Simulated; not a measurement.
We consider chalcopyrite CuGaS₂, described by PBE-D4 (PAW).

Run with plane-wave cutoff 520 eV, 10×10×10 k mesh, Fermi–Dirac smearing 0.01 eV, no spin polarisation, scalar-relativistic PAW data made under PBE.

Shape and atoms are relaxed at each volume.

The direct gap at Γ against volume; x = 100 ln(V/18.390 Å³). One gap is withheld.

```
V (Å³/atom)      x  gap (eV)
-----------  -----  --------
17.654       -4.08         ?
18.022       -2.02     0.963
18.390        0.00     0.858
18.757        1.98     0.758
19.125        3.92     0.662
```

Problem. Fit a straight line to the rows shown, give the volume deformation potential and predict the withheld gap.

Solution. Means of the 4 rows: x̄ = 0.970, ȳ = 0.8102 eV. Σ(x − x̄)(y − ȳ) = -0.9931 and Σ(x − x̄)² = 19.604, so the slope is -0.0507 eV per unit of x, and dE_g/d ln V = -5.1 eV. At x = -4.08: 0.8102 + (-0.0507) × (-4.08 − (0.970)) = 1.066 eV. The run gives 1.073 eV, 0.007 eV above the line, as the curve bends the same way over all rows.

Measured, for comparison: band gap 2.5 eV (temperature not stated, not corrected to a static lattice, direct or pseudo-direct at Γ; as tabulated in Ghosh et al. (2024), arXiv:2401.16805).

Spin–orbit coupling is not included.

Note: the bulk modulus comes from volumes at which shape and atoms were relaxed.

The program is a code for electronic structure.
